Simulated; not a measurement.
# O⁴⁺ in [He] 2s2: an all-electron calculation

What are the levels of the oxygen ion O4+, how large are its shells, and how does its energy divide?

The numbers are computed with a radial shooting solver on a logarithmic mesh, Libxc functionals (non-relativistic Kohn-Sham, LDA (Slater exchange, Perdew-Wang correlation), spin-unpolarised, spherical densities, point nucleus), except any that are marked as measured or tabulated.

## Step 1: What is computed

| Quantity | Value |
| --- | --- |
| element | oxygen (Z = 8) |
| charge | +4 |
| electrons | 4 |
| configuration | [He] 2s2 |

Outer shells as boxes (Hund's rule):

O⁴⁺
```
[He] core
2s [↑↓]
```

## Step 2: Self-consistent calculation

The run's settings:

```text
Z 8
configuration [He] 2s2 2p0 3s0 3d0
relativity non-relativistic
functional lda,pw
spin unpolarised
nucleus point
```

Run with:

```
$ python run_ks.py task.json out
```

The same process makes all the runs of this session.

**Question.** What will this run give?

**Answer**, as computed:

```
                        quantity                 value
                    total energy     -67.80993 hartree
exchange-correlation share of it                8.08 %
                            −T/E                0.9969
          highest occupied level        2s, -102.17 eV
    most extended occupied level  2s, <r> = 0.934 bohr
 radius at density 0.001 e/bohr³             2.14 bohr
    maxima of the radial density                     2
         ionisation energy, NIST      113.90 (exp.) eV
```

The radial density shows 2 maxima for 2 occupied principal shells. The ratio −T/E is 0.9969; for a non-relativistic Coulomb system it is 1 up to the kinetic part of correlation. The top level binds by 102.17 eV, 90 % of the NIST ionisation energy of 113.90 eV; the potential of a semilocal functional falls off too fast, so its top eigenvalue is too shallow. 

**Sources of the measured values.**

From NIST: ionisation energy of O⁴⁺ 113.899 eV.

Run time: the run behind this took 0.03 s of wall time on one thread of Arm Neoverse V2. The host was shared, so the time is rough.
